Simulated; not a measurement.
# LiS (quartet): correlated methods under varied settings, part 2 of 2

Gaussian basis; the settings change from run to run. The steps go on from the part before.

## Step 8: HF/aug-cc-pVDZ

in.yaml reads:

```yaml
crystal:
  periodic: [false, false, false]
  atoms:
    - {symbol: S, position_ang: [0.000000, 0.000000, 0.000000]}
    - {symbol: Li, position_ang: [0.000000, 0.000000, 2.269100]}
basis:
  gaussian: {orbitals: aug-cc-pVDZ}
magnetization: {spin_polarized: false, initial_magnetization: 3}
hamiltonian: {xc: hf}
output: {orbitals: {seedname: orbitals}}
```

The run is started by

```sh
dft run in.yaml --threads 1 --pin off --events-out ev --progress --plain --max-ram 2393MiB
```

Standard output:

```text
Functional definition: HF
  name "HF"
  cite "Fock, Z. Phys. 61, 126 (1930) doi:10.1007/BF01340294"
  parent pbe
  exchange = exact_x
  correlation = 0
478 factors; integrals over basis functions are off by at most 6.2e-4 eV
mean field evaluation 1: about -11017.8452 eV, gradient 6.6e0 eV
mean field evaluation 2: about -11017.8566 eV, gradient 6.6e0 eV
mean field evaluation 4: about -11018.3406 eV, gradient 5.2e-1 eV
mean field evaluation 8: about -11018.3474 eV, gradient 5.0e-3 eV
mean field evaluation 16: about -11017.4027 eV, gradient 5.7e0 eV
mean field evaluation 32: about -11017.4011 eV, gradient 5.7e0 eV
mean field evaluation 64: about -11017.8150 eV, gradient 4.2e-1 eV
mean field -11018.34738113 eV, -404.9167977525 hartree, gradient 1.2e-5 eV, S^2 3.750000; 3 other end points of the search recorded, 0 dependent functions left out
reference -11018.34738113 eV, -404.9167977525 hartree; 11, 8 occupied and 39, 42 virtual orbitals, 478 factors
Total energy: -11018.34738113 eV, -404.9167977525 hartree
```

It took 3.3 s on 1 thread of Intel Xeon at 2.50GHz, shared host.

## Step 9: HF/6-31G*

in.yaml reads:

```yaml
crystal:
  periodic: [false, false, false]
  atoms:
    - {symbol: S, position_ang: [0.000000, 0.000000, 0.000000]}
    - {symbol: Li, position_ang: [0.000000, 0.000000, 2.269100]}
basis:
  gaussian: {orbitals: "6-31G*", point_charges: [{charge: -1.00, position_ang: [2.676, 0.434, -0.031]}]}
magnetization: {spin_polarized: false, initial_magnetization: 3}
hamiltonian: {xc: hf}
accuracy: high
output: {forces: true, orbitals: {seedname: orbitals}}
```

The command is unchanged.

Standard output:

```text
Functional definition: HF
  name "HF"
  cite "Fock, Z. Phys. 61, 126 (1930) doi:10.1007/BF01340294"
  parent pbe
  exchange = exact_x
  correlation = 0
565 factors; integrals over basis functions are off by at most 2.9e-9 eV
mean field evaluation 1: about -11018.4304 eV, gradient 7.7e0 eV
mean field evaluation 2: about -11018.4571 eV, gradient 7.7e0 eV
mean field evaluation 4: about -11019.0039 eV, gradient 5.4e-1 eV
mean field evaluation 8: about -11019.0099 eV, gradient 8.1e-3 eV
mean field evaluation 16: about -11018.7054 eV, gradient 1.8e0 eV
mean field evaluation 32: about -11018.7053 eV, gradient 1.8e0 eV
mean field evaluation 64: about -11017.4065 eV, gradient 6.9e0 eV
mean field -11019.00991093 eV, -404.9411452735 hartree, gradient 2.4e-8 eV, S^2 3.750000; 2 other end points of the search recorded, 0 dependent functions left out
the calculation of the forces begins
reference -11019.00991093 eV, -404.9411452735 hartree; 11, 8 occupied and 23, 26 virtual orbitals, 565 factors
Total energy: -11019.00991093 eV, -404.9411452735 hartree
Atom 0 at     0.000000     0.000000     0.000000 Å, force     0.824137     0.133661    -1.094577 eV/Å
Atom 1 at     0.000000     0.000000     2.269100 Å, force     0.184960     0.029997     0.926051 eV/Å
Dipole moment:     0.770341     0.124936    -1.223454 e Å
```

Run time: 3.2 s. Hardware: 1 thread of Intel Xeon at 2.50GHz, shared host.

## Step 10: CISD/pcseg-2

in.yaml reads:

```yaml
crystal:
  periodic: [false, false, false]
  atoms:
    - {symbol: S, position_ang: [0.000000, 0.000000, 0.000000]}
    - {symbol: Li, position_ang: [0.000000, 0.000000, 2.269100]}
basis:
  gaussian: {orbitals: pcseg-2}
magnetization: {spin_polarized: false, initial_magnetization: 3}
correlation: {active_space: {ras: {orbitals: [3, 3, 38], electrons: 9, max_holes: 2, max_particles: 2}, fixed_orbitals: true}}
accuracy: high
output: {forces: true}
```

Launched as before.

Standard output:

```text
Functional definition: HF
  name "HF"
  cite "Fock, Z. Phys. 61, 126 (1930) doi:10.1007/BF01340294"
  parent pbe
  exchange = exact_x
  correlation = 0
749 factors; integrals over basis functions are off by at most 4.0e-9 eV
mean field evaluation 1: about -11017.9186 eV, gradient 7.4e0 eV
mean field evaluation 2: about -11017.9305 eV, gradient 7.4e0 eV
mean field evaluation 4: about -11018.3894 eV, gradient 5.1e-1 eV
mean field evaluation 8: about -11018.3945 eV, gradient 2.2e-3 eV
mean field evaluation 16: about -11017.8406 eV, gradient 1.7e-1 eV
mean field evaluation 32: about -11017.8411 eV, gradient 9.6e-5 eV
mean field evaluation 64: about -11017.8411 eV, gradient 8.5e-4 eV
mean field -11018.39452928 eV, -404.9185304150 hartree, gradient 1.5e-8 eV, S^2 3.750000; 10 other end points of the search recorded, 0 dependent functions left out
reference -11018.39452928 eV, -404.9185304150 hartree; 11, 8 occupied and 38, 41 virtual orbitals, 749 factors
state -11022.44090517 eV, -405.0672319864 hartree
the calculation of the forces begins
Total energy: -11022.44090517 eV, -405.0672319864 hartree
Atom 0 at     0.000000     0.000000     0.000000 Å, force    -0.000000    -0.000000    -0.924273 eV/Å
Atom 1 at     0.000000     0.000000     2.269100 Å, force     0.000000     0.000000     0.924273 eV/Å
Dipole moment:    -0.000000     0.000000    -0.904209 e Å
```

Wall time 33 s (1 thread of Intel Xeon at 2.50GHz, shared host).

From the report: 45,660 determinants.

## Step 11: All runs side by side

Where basis and cores are those of an earlier UCCSDT(Q)/aug-cc-pVDZ run (-11021.6377 eV), and the state is the same kind, the miss against it is given.

```
                                                level         correlated  functions  energy (eV)  from UCCSDT(Q) (meV)   time
                                BCCD(T) on UHF/6-31G*            valence         34  -11020.6624                         19 s
             MP2 on ROHF/aug-cc-pVDZ (relativity set)  outside noble gas         50  -11047.1828                          9 s
MRCISD+Q(relaxed)(3,4)/6-31G (mean of several states)            valence         22  -11017.5181                        7.5 s
                              CCSD(T) on ROHF/cc-pVDZ            valence         32  -11021.4031                        5.5 s
                           CCSD(T) on UHF/aug-cc-pVDZ  outside noble gas         50  -11021.6177                  19.9  3.8 s
                   CCSD/aug-cc-pVDZ (on PBE orbitals)  outside noble gas         50  -11021.4609                 176.7   33 s
                                       HF/aug-cc-pVDZ                            50  -11018.3474                3290.3  3.3 s
                    HF/6-31G* (beside a point charge)                            34  -11019.0099                        3.2 s
                                         CISD/pcseg-2            valence         49  -11022.4409                         33 s
```

## Step 12: Summary of results

What follows sums up all 2 parts.

```
quantity                                     value
    runs                                         9
quickest  HF/6-31G* (beside a point charge), 3.2 s
 slowest                        CISD/pcseg-2, 33 s
```

What this shows: Total energies in different bases, with other cores or another treatment of relativity can't be set against each other. CISD/pcseg-2 took 10 times as long as HF/6-31G* (beside a point charge); the jobs differ in more than the method. Among the correlated runs with a miss given, it spans +20 to +177 meV. Hartree-Fock, CASSCF and CASCI lack dynamic correlation by design. Cores frozen from Kohn-Sham orbitals shift the total energy.
